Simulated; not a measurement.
**MgBH (singlet): correlated methods under varied settings at distance B1–H3 = 1.489 Å**

What do other methods and options give for MgBH (singlet) at this geometry, and how long do they take?

Method: the settings change from run to run; program: unnamed code, Gaussian basis.

22 further runs of the same task are left out: 6 for a known fault of the program, 13 that didn't finish, 3 set aside as unsound or not needed. Runs told in other sessions of the task aren't counted.

## Step 1: The geometry

The geometry derives from a PBE0/def2-TZVP stationary point (not a proven minimum). One bond is set to the value named and the two fragments are kept rigid.

3 atoms, charge 0, spin multiplicity 1.

Atoms are counted from 1 here; the program's logs count them from 0.

Bond lengths: B1–Mg2 2.396 Å.

## Step 2: CCSD(T) on RHF/6-31G*

Contents of in.yaml:

```yaml
crystal:
  periodic: [false, false, false]
  atoms:
    - {symbol: B, position_ang: [0.000000, -0.196495, 1.588089]}
    - {symbol: Mg, position_ang: [0.000000, 0.038541, -0.795974]}
    - {symbol: H, position_ang: [0.000000, 1.178222, 2.160166]}
basis:
  gaussian: {orbitals: "6-31G*"}
magnetization: {spin_polarized: false}
correlation: {method: ccsd_t, electrons: valence}
output: {forces: true}
```

Command:

```sh
> dft run in.yaml --threads 1 --pin off --events-out ev --progress --plain --max-ram 2393MiB
```

What it wrote, cut to the lines that bear on the results:

```text
Functional definition: HF
  name "HF"
  cite "Fock, Z. Phys. 61, 126 (1930) doi:10.1007/BF01340294"
  parent pbe
[...]
308 factors; integrals over basis functions are off by at most 1.1e-3 eV
[...]
mean field -6114.14672799 eV, -224.6907479362 hartree, gradient 2.5e-6 eV, S^2 0.000000; 4 other end points of the search recorded, 0 dependent functions left out; unrestricted orbitals would lower it
[...]
determinant -6114.14672799 eV, -224.6907479362 hartree, with singles and doubles -6117.89332010 eV, -224.8284326565 hartree
determinant -6110.25082382 eV, -224.5475760987 hartree, with singles and doubles -6114.39424682 eV, -224.6998440855 hartree
2 core orbitals not correlated: weight in the atoms' cores, before any rotation towards them, 1.000 or more for the frozen orbitals, at most 0.000 for the correlated occupied ones
reference -6114.14672799 eV, -224.6907479362 hartree; 7, 7 occupied and 27, 27 virtual orbitals, 308 factors
second order -2.78526461 eV of doubles, -0.00000000 eV of singles
cycle   1  -3.74436948 eV  change    2.2e-3 eV  update   2.1e-3
[...]
cycle  10  -3.74321980 eV  change    5.2e-7 eV  update   1.6e-6
perturbative correction -0.17950821 eV, -0.0065968050 hartree
[...]
Total energy: -6118.06945600 eV, -224.8349055316 hartree
Atom 0 at     0.000000    -0.196495     1.588089 Å, force     0.000000     2.380487     1.056351 eV/Å
Atom 1 at     0.000000     0.038541    -0.795974 Å, force    -0.000000     0.021132    -0.024473 eV/Å
Atom 2 at     0.000000     1.178222     2.160166 Å, force    -0.000000    -2.401620    -1.031878 eV/Å
Dipole moment:     0.000000    -0.103804    -0.253384 e Å
```

Wall time 1.3 s (1 thread of Intel Xeon at 2.60GHz, shared host).

From the report: correlation -3.9227 eV; T1 0.026; largest double amplitude 0.24.

## Step 3: HF/cc-pVDZ

Contents of in.yaml:

```yaml
crystal:
  periodic: [false, false, false]
  atoms:
    - {symbol: B, position_ang: [0.000000, -0.196495, 1.588089]}
    - {symbol: Mg, position_ang: [0.000000, 0.038541, -0.795974]}
    - {symbol: H, position_ang: [0.000000, 1.178222, 2.160166]}
basis:
  gaussian: {orbitals: cc-pVDZ}
magnetization: {spin_polarized: true, initial_magnetization: 0}
hamiltonian: {xc: hf}
accuracy: high
scf: {lower_state_search: light}
output: {orbitals: {seedname: orbitals}}
```

The command is unchanged.

What it wrote, cut to the lines that bear on the results:

```text
Functional definition: HF
  name "HF"
  cite "Fock, Z. Phys. 61, 126 (1930) doi:10.1007/BF01340294"
  parent pbe
[...]
766 factors; integrals over basis functions are off by at most 3.8e-9 eV
[...]
mean field -6115.40464789 eV, -224.7369756396 hartree, gradient 5.0e-8 eV, S^2 0.861606; 4 other end points of the search recorded, 0 dependent functions left out
reference -6115.40464789 eV, -224.7369756396 hartree; 9, 9 occupied and 28, 28 virtual orbitals, 766 factors
Total energy: -6115.40464789 eV, -224.7369756396 hartree
```

Run time: 1.1 s. Hardware: 1 thread of Intel Xeon at 2.60GHz, shared host.

From the report: ⟨S²⟩ of the determinant 0.862 (pure singlet: 0.00). The determinant of HF (⟨S²⟩ 0.86) is far from a pure spin state, so its energy mixes those of several spin states; that is harmless only where they are near-degenerate.

## Step 4: CISD/pcseg-2

Contents of in.yaml:

```yaml
crystal:
  periodic: [false, false, false]
  atoms:
    - {symbol: B, position_ang: [0.000000, -0.196495, 1.588089]}
    - {symbol: Mg, position_ang: [0.000000, 0.038541, -0.795974]}
    - {symbol: H, position_ang: [0.000000, 1.178222, 2.160166]}
basis:
  gaussian: {orbitals: pcseg-2}
correlation: {active_space: {ras: {orbitals: [3, 0, 54], electrons: 6, max_holes: 2, max_particles: 2}, fixed_orbitals: true}}
```

The command is unchanged.

What it wrote:

```text
Functional definition: HF
  name "HF"
  cite "Fock, Z. Phys. 61, 126 (1930) doi:10.1007/BF01340294"
  parent pbe
  exchange = exact_x
  correlation = 0
423 factors; integrals over basis functions are off by at most 1.5e-3 eV
mean field evaluation 1: about -6114.0892 eV, gradient 7.6e0 eV
mean field evaluation 2: about -6114.0938 eV, gradient 7.6e0 eV
mean field evaluation 4: about -6114.6032 eV, gradient 1.0e0 eV
mean field evaluation 8: about -6114.6180 eV, gradient 3.6e-3 eV
mean field evaluation 16: about -6114.5915 eV, gradient 1.4e0 eV
mean field -6114.61804927 eV, -224.7080686735 hartree, gradient 1.5e-6 eV, S^2 0.000000; 1 other end points of the search recorded, 0 dependent functions left out
reference -6114.61804927 eV, -224.7080686735 hartree; 9, 9 occupied and 54, 54 virtual orbitals, 423 factors
state -6118.31494939 eV, -224.8439272474 hartree
Total energy: -6118.31494939 eV, -224.8439272474 hartree
```

It took 1.2 s on 1 thread of Intel Xeon at 2.60GHz, shared host.

From the report: 19,495 determinants.

## Step 5: CCSD on RHF/aug-cc-pVDZ

Contents of in.yaml:

```yaml
crystal:
  periodic: [false, false, false]
  atoms:
    - {symbol: B, position_ang: [0.000000, -0.196495, 1.588089]}
    - {symbol: Mg, position_ang: [0.000000, 0.038541, -0.795974]}
    - {symbol: H, position_ang: [0.000000, 1.178222, 2.160166]}
basis:
  gaussian: {orbitals: aug-cc-pVDZ}
magnetization: {spin_polarized: false}
hamiltonian: {pseudopotentials: {relativity: none}}
correlation: {method: ccsd, electrons: outside_noble_gas, diis_vectors: 12}
scf: {lower_state_search: off}
```

Same command.

What it wrote, cut to the lines that bear on the results:

```text
Functional definition: HF
  name "HF"
  cite "Fock, Z. Phys. 61, 126 (1930) doi:10.1007/BF01340294"
  parent pbe
[...]
576 factors; integrals over basis functions are off by at most 1.1e-3 eV
[...]
mean field -6114.73733630 eV, -224.7124523911 hartree, gradient 2.1e-6 eV, S^2 0.000000; 0 other end points of the search recorded, 0 dependent functions left out
6 core orbitals not correlated: weight in the atoms' cores, before any rotation towards them, 1.000 or more for the frozen orbitals, at most 0.000 for the correlated occupied ones
reference -6114.73733630 eV, -224.7124523911 hartree; 3, 3 occupied and 50, 50 virtual orbitals, 576 factors
second order -2.87792045 eV of doubles, -0.00000000 eV of singles
cycle   1  -3.44818564 eV  change   -5.7e-1 eV  update   1.1e-1
[...]
cycle  13  -3.87059309 eV  change    6.9e-6 eV  update   5.8e-6
Total energy: -6118.60792938 eV, -224.8546940634 hartree
Checks for a lower state left out: stability, starts, cluster_reference, orbital_swaps, neighbouring_geometries, increment
```

Wall time 0.75 s (1 thread of Intel Xeon at 2.60GHz, shared host).

From the report: correlation -3.8706 eV; T1 0.041; largest double amplitude 0.18.

## Step 6: NEVPT2(4,8)/def2-mTZVP

Contents of in.yaml:

```yaml
crystal:
  periodic: [false, false, false]
  atoms:
    - {symbol: B, position_ang: [0.000000, -0.196495, 1.588089]}
    - {symbol: Mg, position_ang: [0.000000, 0.038541, -0.795974]}
    - {symbol: H, position_ang: [0.000000, 1.178222, 2.160166]}
basis:
  gaussian: {orbitals: def2-mTZVP}
correlation: {method: sc_nevpt2, electrons: outside_noble_gas, active_space: {window: {electrons: 4, orbitals: 8}}}
output: {forces: true}
```

Same command.

What it wrote, cut to the lines that bear on the results:

```text
Functional definition: HF
  name "HF"
  cite "Fock, Z. Phys. 61, 126 (1930) doi:10.1007/BF01340294"
  parent pbe
[...]
356 factors; integrals over basis functions are off by at most 7.6e-4 eV
[...]
mean field -6114.57523809 eV, -224.7064953919 hartree, gradient 2.3e-6 eV, S^2 0.000000; 0 other end points of the search recorded, 0 dependent functions left out; unrestricted orbitals would lower it
reference -6114.57523809 eV, -224.7064953919 hartree; 9, 9 occupied and 27, 27 virtual orbitals, 356 factors
state -6116.59052429 eV, -224.7805557936 hartree
state -6116.59052429 eV, -224.7805557936 hartree; corrected -6117.59694834 eV, -224.8175411953 hartree
[...]
Total energy: -6117.59694834 eV, -224.8175411953 hartree
Atom 0 at     0.000000    -0.196495     1.588089 Å, force     0.000000     2.713273     1.337793 eV/Å
Atom 1 at     0.000000     0.038541    -0.795974 Å, force     0.000000     0.030386    -0.172910 eV/Å
Atom 2 at     0.000000     1.178222     2.160166 Å, force    -0.000000    -2.743659    -1.164883 eV/Å
Dipole moment:     0.000000     0.031189    -0.570004 e Å
```

Wall time 2 s (1 thread of Intel Xeon at 2.60GHz, shared host).

From the report: 400 determinants; active occupations 1.93, 1.75, 0.21, 0.06, 0.02, 0.02, 0.02, 0.01.

## Step 7: BCCD/def2-SVP

Contents of in.yaml:

```yaml
crystal:
  periodic: [false, false, false]
  atoms:
    - {symbol: B, position_ang: [0.000000, -0.196495, 1.588089]}
    - {symbol: Mg, position_ang: [0.000000, 0.038541, -0.795974]}
    - {symbol: H, position_ang: [0.000000, 1.178222, 2.160166]}
basis:
  gaussian: {orbitals: def2-SVP}
magnetization: {spin_polarized: false}
hamiltonian: {xc: {name: r2SCAN}}
correlation: {method: bccd, electrons: valence}
scf: {lower_state_search: light}
```

The command is unchanged.

What it wrote, cut to the lines that bear on the results:

```text
Functional definition: r2SCAN
  name "r2SCAN"
  cite "Furness, Kaplan, Ning, Perdew & Sun, J. Phys. Chem. Lett. 11, 8208 (2020) doi:10.1021/acs.jpclett.0c02405"
  cite "Furness, Kaplan, Ning, Perdew & Sun, J. Phys. Chem. Lett. 11, 9248 (2020) doi:10.1021/acs.jpclett.0c03077"
  parent r2scan
[...]
341 factors; integrals over basis functions are off by at most 1.3e-3 eV
[...]
mean field -6128.38443681 eV, -225.2139740845 hartree, gradient 1.5e-6 eV, S^2 0.000000; 4 other end points of the search recorded, 0 dependent functions left out; unrestricted orbitals would lower it
[...]
unrestricted determinant -6112.73651951 eV, -224.6389237304 hartree, S^2 0.8822
2 core orbitals not correlated: weight in the atoms' cores, before any rotation towards them, 1.000 or more for the frozen orbitals, at most 0.000 for the correlated occupied ones
reference -6111.67268886 eV, -224.5998286752 hartree; 7, 7 occupied and 28, 28 virtual orbitals, 341 factors
second order -3.26145706 eV of doubles, -0.19679372 eV of singles
cycle   1  -3.76257005 eV  change   -3.1e-1 eV  update   1.2e-1
[...]
cycle  12  -4.15335397 eV  change    1.1e-5 eV  update   1.7e-5
Total energy: -6115.82604283 eV, -224.7524616182 hartree
```

It took 3.7 s on 1 thread of Intel Xeon at 2.60GHz, shared host.

From the report: correlation -4.1534 eV; largest double amplitude 0.26.

## Step 8: All runs side by side

Where basis and cores are those of an earlier FCI/cc-pVDZ run (-6118.7142 eV), and the records show the same count of frozen orbitals and kind of state, the miss against it is given; a blank cell means that this couldn't be shown.

```csv
level,correlated,functions,energy (eV),from FCI (meV),time
CCSD(T) on RHF/6-31G*,valence,36,-6118.0695,,1.3 s
HF/cc-pVDZ,,37,-6115.4046,3309.5,1.1 s
CISD/pcseg-2,outside noble gas,63,-6118.3149,,1.2 s
CCSD on RHF/aug-cc-pVDZ,outside noble gas,59,-6118.6079,,0.75 s
"NEVPT2(4,8)/def2-mTZVP",outside noble gas,36,-6117.5969,,2 s
BCCD/def2-SVP (on r2SCAN orbitals),valence,37,-6115.8260,,3.7 s
```

## Step 9: Results

| quantity | value |
| --- | --- |
| runs | 6 |
| quickest | CCSD on RHF/aug-cc-pVDZ, 0.75 s |
| slowest | BCCD/def2-SVP (on r2SCAN orbitals), 3.7 s |

What this shows: Total energies in different bases, with other cores or another treatment of relativity can't be set against each other. BCCD/def2-SVP (on r2SCAN orbitals) took 5 times as long as CCSD on RHF/aug-cc-pVDZ; the jobs differ in more than the method. Hartree-Fock, CASSCF and CASCI lack dynamic correlation by design.
